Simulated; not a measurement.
# SiH2 (triplet): one geometry, many settings at scale of all distances = 2.408, part 2 of 2

Gaussian basis; the settings change from run to run. The steps go on from the part before.

**5. CCSDT(Q) on UHF/def2-SVPD**

The input, in.yaml:

```yaml
crystal:
  periodic: [false, false, false]
  atoms:
    - {symbol: Si, position_ang: [0.000000, -0.122181, 0.000000]}
    - {symbol: H, position_ang: [0.000000, 1.702248, -3.078324]}
    - {symbol: H, position_ang: [0.000000, 1.702244, 3.078326]}
basis:
  gaussian: {orbitals: def2-SVPD}
magnetization: {spin_polarized: true, initial_magnetization: 2}
correlation: {method: ccsdt_q, electrons: valence}
accuracy: high
```

Run with:

```
$ dft run in.yaml --threads 1 --pin off --events-out ev --progress --plain --max-ram 2393MiB
```

Log:

```text
Functional definition: HF
  name "HF"
  cite "Fock, Z. Phys. 61, 126 (1930) doi:10.1007/BF01340294"
  parent pbe
  exchange = exact_x
  correlation = 0
655 factors; integrals over basis functions are off by at most 4.0e-9 eV
mean field evaluation 1: about -7879.4797 eV, gradient 8.2e0 eV
mean field evaluation 2: about -7879.4805 eV, gradient 8.2e0 eV
mean field evaluation 4: about -7883.1600 eV, gradient 4.9e0 eV
mean field evaluation 8: about -7884.2836 eV, gradient 1.4e-1 eV
mean field evaluation 16: about -7884.2841 eV, gradient 2.5e-8 eV
mean field evaluation 32: about -7884.5989 eV, gradient 2.8e-8 eV
mean field evaluation 64: about -7884.2841 eV, gradient 3.8e-4 eV
mean field evaluation 96: about -7884.2167 eV, gradient 6.9e-4 eV
mean field evaluation 128: about -7884.2563 eV, gradient 4.2e-1 eV
mean field evaluation 160: about -7884.2565 eV, gradient 5.6e-3 eV
mean field evaluation 192: about -7884.1644 eV, gradient 9.2e-2 eV
mean field evaluation 224: about -7884.1706 eV, gradient 1.8e-1 eV
mean field evaluation 256: about -7884.5979 eV, gradient 1.1e-1 eV
mean field evaluation 288: about -7884.2500 eV, gradient 2.2e0 eV
mean field evaluation 320: about -7884.5502 eV, gradient 1.1e-5 eV
mean field evaluation 352: about -7880.7701 eV, gradient 4.4e0 eV
mean field evaluation 384: about -7884.5347 eV, gradient 3.7e-2 eV
mean field evaluation 416: about -7884.5311 eV, gradient 5.1e-3 eV
mean field evaluation 448: about -7884.2736 eV, gradient 1.1e-1 eV
mean field evaluation 480: about -7884.2167 eV, gradient 1.4e-4 eV
mean field evaluation 512: about -7884.1870 eV, gradient 5.6e-2 eV
mean field evaluation 544: about -7884.1862 eV, gradient 1.3e0 eV
mean field evaluation 576: about -7884.2556 eV, gradient 1.0e-1 eV
mean field evaluation 608: about -7884.1733 eV, gradient 1.5e0 eV
mean field evaluation 640: about -7884.2530 eV, gradient 1.0e-1 eV
mean field evaluation 672: about -7882.2452 eV, gradient 5.6e0 eV
mean field evaluation 704: about -7882.8297 eV, gradient 3.1e-2 eV
mean field evaluation 736: about -7882.8284 eV, gradient 3.4e-1 eV
mean field evaluation 768: about -7882.8376 eV, gradient 3.1e-2 eV
mean field evaluation 800: about -7882.8297 eV, gradient 2.4e-2 eV
mean field evaluation 832: about -7882.8410 eV, gradient 2.9e-2 eV
mean field evaluation 864: about -7884.1640 eV, gradient 1.1e-1 eV
mean field evaluation 896: about -7884.2561 eV, gradient 1.8e-1 eV
mean field evaluation 928: about -7882.8418 eV, gradient 9.7e-2 eV
mean field evaluation 960: about -7882.8250 eV, gradient 8.1e-4 eV
mean field evaluation 992: about -7880.0676 eV, gradient 1.2e-1 eV
mean field evaluation 1024: about -7878.5892 eV, gradient 5.1e0 eV
mean field evaluation 1056: about -7877.8599 eV, gradient 1.9e0 eV
mean field evaluation 1088: about -7877.7958 eV, gradient 1.6e0 eV
mean field evaluation 1120: about -7877.7605 eV, gradient 1.5e0 eV
mean field evaluation 1152: about -7878.1668 eV, gradient 1.6e-1 eV
mean field evaluation 1184: about -7884.5989 eV, gradient 1.2e-4 eV
mean field evaluation 1216: about -7884.2184 eV, gradient 1.4e0 eV
mean field evaluation 1248: about -7882.8262 eV, gradient 2.5e-1 eV
mean field evaluation 1280: about -7882.7466 eV, gradient 2.3e0 eV
mean field evaluation 1312: about -7884.5472 eV, gradient 3.4e-1 eV
mean field evaluation 1344: about -7884.1775 eV, gradient 7.2e-2 eV
mean field evaluation 1376: about -7879.5016 eV, gradient 6.1e0 eV
mean field evaluation 1408: about -7882.8423 eV, gradient 7.5e-2 eV
mean field evaluation 1440: about -7882.1129 eV, gradient 3.4e0 eV
mean field evaluation 1472: about -7881.2150 eV, gradient 2.1e0 eV
mean field evaluation 1504: about -7884.2841 eV, gradient 5.6e-4 eV
mean field evaluation 1536: about -7883.8172 eV, gradient 3.3e0 eV
mean field evaluation 1568: about -7881.8954 eV, gradient 3.4e-2 eV
mean field evaluation 1600: about -7882.8416 eV, gradient 3.5e-2 eV
mean field -7884.59894061 eV, -289.7536666942 hartree, gradient 2.8e-8 eV, S^2 2.994787; 35 other end points of the search recorded, 0 dependent functions left out
determinant -7884.59894061 eV, -289.7536666942 hartree, with singles and doubles -7886.44453920 eV, -289.8214911915 hartree
determinant -7884.55015397 eV, -289.7518738184 hartree, with singles and doubles -7886.39630509 eV, -289.8197186208 hartree
determinant -7884.53100610 eV, -289.7511701471 hartree, with singles and doubles -7886.36868246 eV, -289.8187035077 hartree
determinant -7884.28409339 eV, -289.7420962726 hartree, with singles and doubles -7886.09478905 eV, -289.8086381104 hartree
determinant -7884.25723202 eV, -289.7411091354 hartree, with singles and doubles -7886.05957712 eV, -289.8073440960 hartree
determinant -7884.25653811 eV, -289.7410836345 hartree, with singles and doubles -7886.06694680 eV, -289.8076149266 hartree
determinant -7884.21668119 eV, -289.7396189197 hartree, with singles and doubles -7886.01689039 eV, -289.8057753876 hartree
determinant -7884.17760437 eV, -289.7381828732 hartree, with singles and doubles -7885.98610875 eV, -289.8046441831 hartree
determinant -7884.16425124 eV, -289.7376921545 hartree, with singles and doubles -7885.97105952 eV, -289.8040911340 hartree
determinant -7882.84176061 eV, -289.6890915203 hartree, with singles and doubles -7885.29410670 eV, -289.7792135768 hartree
determinant -7882.84167702 eV, -289.6890884484 hartree, with singles and doubles -7885.27819815 eV, -289.7786289486 hartree
determinant -7882.82496538 eV, -289.6884743070 hartree, with singles and doubles -7885.28845474 eV, -289.7790058711 hartree
determinant -7882.06779995 eV, -289.6606489908 hartree, with singles and doubles -7882.78134702 eV, -289.6868713620 hartree
determinant -7884.59894061 eV, -289.7536666942 hartree, with singles and doubles -7886.44597655 eV, -289.8215440131 hartree
determinant -7884.55015397 eV, -289.7518738184 hartree, with singles and doubles -7886.40222877 eV, -289.8199363118 hartree
determinant -7884.53100610 eV, -289.7511701471 hartree, with singles and doubles -7886.36472963 eV, -289.8185582440 hartree
determinant -7884.28409339 eV, -289.7420962726 hartree, with singles and doubles -7886.12394385 eV, -289.8097095298 hartree
determinant -7884.25723202 eV, -289.7411091354 hartree, with singles and doubles -7886.07762163 eV, -289.8080072194 hartree
determinant -7884.25653811 eV, -289.7410836345 hartree, with singles and doubles -7886.09488508 eV, -289.8086416395 hartree
determinant -7884.21668119 eV, -289.7396189197 hartree, with singles and doubles -7886.02922199 eV, -289.8062285655 hartree
determinant -7884.17760437 eV, -289.7381828732 hartree, with singles and doubles -7886.00560621 eV, -289.8053607018 hartree
determinant -7884.16425124 eV, -289.7376921545 hartree, with singles and doubles -7885.98554272 eV, -289.8046233820 hartree
determinant -7881.89566263 eV, -289.6543230607 hartree, with singles and doubles -7886.03644577 eV, -289.8064940344 hartree
5 core orbitals not correlated: weight in the atoms' cores, before any rotation towards them, 1.000 or more for the frozen orbitals, at most 0.000 for the correlated occupied ones
[... 1 line left out ...]
second order -1.30441116 eV of doubles, -0.00000000 eV of singles
[... 299 lines left out ...]
the amplitudes didn't converge, or were refused; trying again from the screening CCSD amplitudes
[... 204 lines left out ...]
perturbative correction -0.00669038 eV, -0.0002458668 hartree
Total energy: -7886.53300021 eV, -289.8247420736 hartree
```

It took 81 s on 1 thread of Arm Neoverse V2, shared host.

From the report: ⟨S²⟩ of the determinant 2.995 (pure triplet: 2.00); correlation -1.9341 eV; T1 0.056; largest double amplitude 0.28. The determinant is far from a pure spin state, so its energy mixes those of several spin states (harmless only where they are near-degenerate, as at dissociation).

**6. The runs in one table**

Where basis and cores are those of an earlier FCI/cc-pVDZ run (-7889.0510 eV), and the state is the same kind, the miss against it is given. † marks a result that the program doubts.

```tsv
level	correlated	functions	energy (eV)	from FCI (meV)	time
CASSCF(2,4)/cc-pVDZ (mean of several states)		28	-7882.0003		1.3 s
CCSD on UHF/aug-cc-pVDZ	all	45	-7888.9139		2.9 s
BCCD(T)/cc-pVDZ (on PBE0 orbitals) †	outside noble gas	28	-7888.9635	87.5	24 s
CCSDT(Q) on UHF/def2-SVPD	valence	40	-7886.5330		81 s
```

**7. Outcome**

This closing draws on all 2 parts.

| quantity | value |
| --- | --- |
| runs | 4 |
| quickest | CASSCF(2,4)/cc-pVDZ (mean of several states), 1.3 s |
| slowest | CCSDT(Q) on UHF/def2-SVPD, 81 s |

**Reading.** Total energies in different bases, with other cores or another treatment of relativity can't be set against each other. CCSDT(Q) on UHF/def2-SVPD took 63 times as long as CASSCF(2,4)/cc-pVDZ (mean of several states); the jobs differ in more than the method. Cores frozen from Kohn-Sham orbitals shift the total energy.
